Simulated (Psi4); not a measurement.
C2H5O2, charge +1, singlet, at the geometry of the source list; CAM-B3LYP/STO-3G (Psi4).

Here is a job for Psi4.
```
memory 2 GB

molecule {
1 1
C    -0.07943100    0.61048000   -0.06917100
O     0.08695300    1.81600400   -0.06917100
O    -1.31588000    0.04088400   -0.06917100
H    -1.94707700    0.78950200   -0.06917100
C     0.99434500   -0.43682800   -0.06917100
H     1.96875800    0.04778500   -0.06917100
H     0.88923000   -1.07243300    0.81257600
H     0.88923000   -1.07243300   -0.95091800
H    -1.48613000   -0.72296300    0.55336600
}

set {
  basis sto-3g
}

energy('cam-b3lyp')
print_variables()
```

The log (banner, timings and long lists left out):

```
   => Loading Basis Set <=

    Name: STO-3G
    Role: ORBITAL
    Keyword: BASIS

         ---------------------------------------------------------
                                   SCF
               by Justin Turney, Rob Parrish, Andy Simmonett
                          and Daniel G. A. Smith
                              RKS Reference
         ---------------------------------------------------------

  ==> Geometry <==

    Molecular point group: c1
    Full point group: C1

    Geometry (in Angstrom), charge = 1, multiplicity = 1:

       Center              X                  Y                   Z               Mass
    ------------   -----------------  -----------------  -----------------  -----------------
         C            0.057571941877     0.123200506951    -0.010280503382    12.000000000000
         O            0.223955941877     1.328724506951    -0.010280503382    15.994914619570
         O           -1.178877058123    -0.446395493049    -0.010280503382    15.994914619570
         H           -1.810074058123     0.302222506951    -0.010280503382     1.007825032230
         C            1.131347941877    -0.924107493049    -0.010280503382    12.000000000000
         H            2.105760941877    -0.439494493049    -0.010280503382     1.007825032230
         H            1.026232941877    -1.559712493049     0.871466496618     1.007825032230
         H            1.026232941877    -1.559712493049    -0.892027503382     1.007825032230
         H           -1.349127058123    -1.210242493049     0.612256496618     1.007825032230

  Running in c1 symmetry.

  Rotational constants: A =      0.34542  B =      0.31362  C =      0.17078 [cm^-1]
  Rotational constants: A =  10355.35958  B =   9402.16384  C =   5119.84987 [MHz]
  Nuclear repulsion =  129.972261536634960

  Charge       = 1
  Multiplicity = 1
  Electrons    = 32
  Nalpha       = 16
  Nbeta        = 16

  ==> Algorithm <==

  SCF Algorithm Type is DF.
  DIIS enabled.
  MOM disabled.
  Fractional occupation disabled.
  Guess Type is SAD.
  Energy threshold   = 1.00e-06
  Density threshold  = 1.00e-06
  Integral threshold = 1.00e-12

  ==> Primary Basis <==

  Basis Set: STO-3G
    Blend: STO-3G
    Number of shells: 17
    Number of basis functions: 25
    Number of Cartesian functions: 25
    Spherical Harmonics?: true
    Max angular momentum: 1

  ==> DFT Potential <==

   => LibXC <=

    Version 7.1.2
    S. Lehtola, C. Steigemann, M. J. T. Oliveira, and M. A. L. Marques,  SoftwareX 7, 1–5 (2018) (10.1016/j.softx.2017.11.002)

   => Composite Functional: CAM-B3LYP <=

    CAM-B3LYP Hyb-GGA Exchange-Correlation Functional

    T. Yanai, D. P. Tew, and N. C. Handy,  Chem. Phys. Lett. 393, 51 (2004) (10.1016/j.cplett.2004.06.011)

    Deriv               =              1
    GGA                 =           TRUE
    Meta                =          FALSE

    Exchange Hybrid     =           TRUE
    MP2 Hybrid          =          FALSE

   => Exchange Functionals <=

    0.3500         Becke 88 [omega = 0.3300]
    0.4600   Short-range recipe for B88 functional - erf [omega = 0.3300]

   => Exact (HF) Exchange <=

    0.4600            HF,LR [omega = 0.3300]
    0.1900               HF

   => Correlation Functionals <=

    0.1900   Vosko, Wilk & Nusair (VWN5)
    0.8100   Lee, Yang & Parr

   => LibXC Density Thresholds  <==

    XC_HYB_GGA_XC_CAM_B3LYP:  1.00E-14

   => Molecular Quadrature <=

    Radial Scheme          =       TREUTLER
    Pruning Scheme         =           NONE
    Nuclear Scheme         =       TREUTLER

    Blocking Scheme        =         OCTREE
    BS radius alpha        =              1
    Pruning alpha          =              1
    Radial Points          =             75
    Spherical Points       =            302
    Total Points           =         192026
    Total Blocks           =           1474
    Max Points             =            256
    Max Functions          =             24
[...]

  ==> MemDFJK: Density-Fitted J/K Matrices <==

    J tasked:                   Yes
    K tasked:                   Yes
    wK tasked:                  Yes
    Omega:                3.300E-01
    Algorithm:                 Core
    Schwarz Cutoff:           1E-12
    Mask sparsity (%):       0.9600
    Fitting Condition:        1E-10

   => Auxiliary Basis Set <=

  Basis Set: (STO-3G AUX)
    Blend: DEF2-UNIVERSAL-JKFIT
    Number of shells: 130
    Number of basis functions: 394
    Number of Cartesian functions: 464
    Spherical Harmonics?: true
    Max angular momentum: 4

  Minimum eigenvalue in the overlap matrix is 2.1526239248E-01.
  Reciprocal condition number of the overlap matrix is 9.1203498344E-02.
    Using symmetric orthogonalization.

  ==> Pre-Iterations <==

  SCF Guess: Superposition of Atomic Densities via on-the-fly atomic UHF (no occupation information).

   -------------------------
    Irrep   Nso     Nmo
   -------------------------
     A         25      25
   -------------------------
    Total      25      25
   -------------------------

  ==> Iterations <==

                           Total Energy        Delta E     RMS |[F,P]|

   @DF-RKS iter SAD:  -224.62746361124914   -2.24627e+02   0.00000e+00
   @DF-RKS iter   1:  -226.01876290768345   -1.39130e+00   2.25493e-02 DIIS/ADIIS
   @DF-RKS iter   2:  -225.48357748280566    5.35185e-01   4.96922e-02 DIIS/ADIIS
   @DF-RKS iter   3:  -226.22035557446313   -7.36778e-01   5.73480e-03 DIIS/ADIIS
   @DF-RKS iter   4:  -226.23069678817214   -1.03412e-02   2.30160e-04 DIIS/ADIIS
   @DF-RKS iter   5:  -226.23073292600202   -3.61378e-05   7.31246e-05 DIIS
   @DF-RKS iter   6:  -226.23073565368361   -2.72768e-06   2.21402e-05 DIIS
   @DF-RKS iter   7:  -226.23073599681939   -3.43136e-07   9.24700e-06 DIIS
   @DF-RKS iter   8:  -226.23073603384881   -3.70294e-08   1.85512e-06 DIIS
   @DF-RKS iter   9:  -226.23073603545100   -1.60219e-09   3.54062e-07 DIIS
  Energy and wave function converged.

  ==> Post-Iterations <==

   Electrons on quadrature grid:
      Ntotal   =   31.9999874216 ; deviation = -1.258e-05

    Orbital Energies [Eh]
    ---------------------

    Doubly Occupied:

[...]
      16A     -0.520195

    Virtual:

[...]
    Final Occupation by Irrep:
              A
    DOCC [    16 ]
    NA   [    16 ]
    NB   [    16 ]

  @DF-RKS Final Energy:  -226.23073603545100

   => Energetics <=

    Nuclear Repulsion Energy =            129.9722615366349601
    One-Electron Energy =                -557.4560296354849243
    Two-Electron Energy =                 222.7234012345864755
    DFT Exchange-Correlation Energy =     -21.4703691711875031
    Empirical Dispersion Energy =           0.0000000000000000
    VV10 Nonlocal Energy =                  0.0000000000000000
    Total Energy =                       -226.2307360354510024

Computation Completed

Properties will be evaluated at   0.000000,   0.000000,   0.000000 [a0]

Properties computed using the SCF density matrix

 Multipole Moments:

 ------------------------------------------------------------------------------------
     Multipole            Electronic (a.u.)      Nuclear  (a.u.)        Total (a.u.)
 ------------------------------------------------------------------------------------

 L = 1.  Multiply by 2.5417464519 to convert [e a0] to [Debye]
 Dipole X            :         -2.6684160            0.9319677           -1.7364483
 Dipole Y            :          3.0338201           -4.1833798           -1.1495597
 Dipole Z            :          0.0171682            0.5353224            0.5524905
 Magnitude           :                                                    2.1545269

 ------------------------------------------------------------------------------------

  Variable Map:
  ----------------------------------------------------------------------------
[...]
  Array Variable Map:
  ----------------------------------------------------------------------------
[...]
[...]
```
